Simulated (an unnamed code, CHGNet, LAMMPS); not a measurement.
Cohesive energy of bcc Mo: levels of theory against measurement

Reference value: 6.84 eV/atom (measured, finite-temperature (and zero-point) corrections as in the cited sets; as tabulated in Jana et al. (2018), arXiv:1807.00350).

```
level (code)                    value (eV/atom)  cell (Å³/atom)  error (eV/atom)
------------------------------  ---------------  --------------  ---------------
Lennard-Jones uff-vdw (LAMMPS)             0.02           18.91            -6.82
CHGNet 0.3.0                               6.13           15.91            -0.71
LDA (unnamed code)                               8.10           15.06            +1.26
PBE (unnamed code)                               6.31           15.79            -0.53
PBEsol-D3(BJ) (unnamed code)                     7.85           14.92            +1.01
r²SCAN+rVV10 (unnamed code)                      6.00           15.54            -0.84
B3LYP (VWN-RPA form) (unnamed code)              4.97           15.99            -1.87
```

Leaving aside Lennard-Jones uff-vdw (doubt noted below), CHGNet 0.3.0 (doubt noted below), B3LYP (VWN-RPA form) (doubt noted below): Of the ranked levels PBE (-0.53 eV/atom) comes nearest. Farthest off among them: LDA (+1.26 eV/atom). Every level misses the reference by more than 0.1 eV/atom. Even the nearest is off by 0.53 eV/atom.

Free atoms are spin-polarised, in the lowest state found; at levels without +SOC their spin–orbit coupling is left out.  Lennard-Jones uff-vdw: this is a force field's van der Waals term alone, without bonds or charges. Lennard-Jones uff-vdw: pair potentials favour close packing, so symmetry can be all that holds this lattice. CHGNet 0.3.0: free atoms can lie outside what these potentials were trained on. B3LYP (VWN-RPA form): the free atom's electronic state is in doubt. Each level is taken at its own relaxed cell. Cutoffs and k meshes differ between the levels. The unnamed code's density-functional and Hartree–Fock values are scalar-relativistic unless marked +SOC, with PAW data made under PBE.

Machine-learned potentials (CHGNet 0.3.0) are trained on DFT data: a solid inside that data is no test of them.

Differences are worked out from the printed values.

The unnamed code is a program for electronic structure.
